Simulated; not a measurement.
fcc Ca was calculated with HSE06 (PAW).

Numerical settings: plane-wave cutoff 520 eV, 10×10×10 k mesh, Fermi–Dirac smearing of a width set by the program, scalar-relativistic PAW data made under PBE.

Cell (relaxed at this level):

```yaml
crystal:
  lattice:
    - [0.00000, 2.79537, 2.79537]
    - [2.79537, 0.00000, 2.79537]
    - [2.79537, 2.79537, 0.00000]
  atoms:
    - { symbol: Ca, position: [0.00000, 0.00000, 0.00000] }
```

**Question.** Give the computed elastic constant C44, elastic constant C12, elastic constant C11, Poisson ratio and Voigt–Reuss–Hill bulk modulus.

**Answer.** 
- elastic constant C44 = 18.9 GPa
- elastic constant C12 = 14.2 GPa
- elastic constant C11 = 23.4 GPa
- Poisson ratio = 0.241
- Voigt–Reuss–Hill bulk modulus = 17.3 GPa

Measured, for comparison: elastic constant C44 16 GPa (temperature not stated, no zero-point or thermal correction; as tabulated in Jones et al. (2010), arXiv:1012.0803). Computed (rounded) less measured: elastic constant C44 +18 %.

Note: hybrids on metals are sensitive to the k mesh.

Elastic constants are with the ions relaxed.

Static lattice: no zero-point or thermal effects.

The program is a code for electronic structure.
